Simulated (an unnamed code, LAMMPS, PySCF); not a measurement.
# Cubic BN: properties by level of theory

Reference values: lattice constant a 3.593 Å (measured, corrected for zero-point motion; as tabulated in Goldzak et al. (2022), arXiv:2208.04865); bulk modulus 410 GPa (measured, 0 K value with the zero-point phonon effect removed, our sources range from 388 to 410; as tabulated in Mejia-Rodriguez and Trickey (2018), arXiv:1807.09216); cohesive energy 6.76 eV/atom (measured, static lattice: zero-point vibration energy added; as tabulated in Mejia-Rodriguez and Trickey (2018), arXiv:1807.09216).

```csv
level (code),equilibrium lattice constant a (Å),bulk modulus (GPa),cohesive energy (eV/atom)
ExTeP BN.extep (LAMMPS),3.557,402,6.74
HSE06 (unnamed code),3.596,404,6.85
CCSD(T) (PySCF),3.603,392,6.94
```

Differences from the reference values (errors of the level alone only where the reference is corrected to a static lattice):

| level | lattice constant a (%) | bulk modulus (%) | cohesive energy (eV/atom) |
|---|---|---|---|
| ExTeP BN.extep | -1.00 | -2.0 | -0.02 |
| HSE06 | +0.08 | -1.5 | +0.09 |
| CCSD(T) | +0.28 | -4.4 | +0.18 |

The CCSD(T) values carry a numerical uncertainty (k mesh, basis, local thresholds) of at least 0.02 Å, 3 % and 0.12 eV/atom.

Nearest: lattice constant a, HSE06 or CCSD(T), not told apart within that uncertainty; bulk modulus, not told apart by this reference; cohesive energy, ExTeP BN.extep by the printed values, with HSE06 and CCSD(T) not told apart from each other within that uncertainty.

Empirical potentials (ExTeP BN.extep) are fitted to chosen data: where that held the value shown, agreement is built in, and what lay outside the fit can be far off.

The unnamed code's density-functional and Hartree–Fock values are scalar-relativistic unless marked +SOC, with PAW data made under PBE.

Differences are worked out from the printed values.

Free atoms are spin-polarised, in the lowest state found; at levels without +SOC their spin–orbit coupling is left out.

The computed numbers hold no vibrational or temperature effects.

The unnamed code is a quantum-chemistry and plane-wave program.
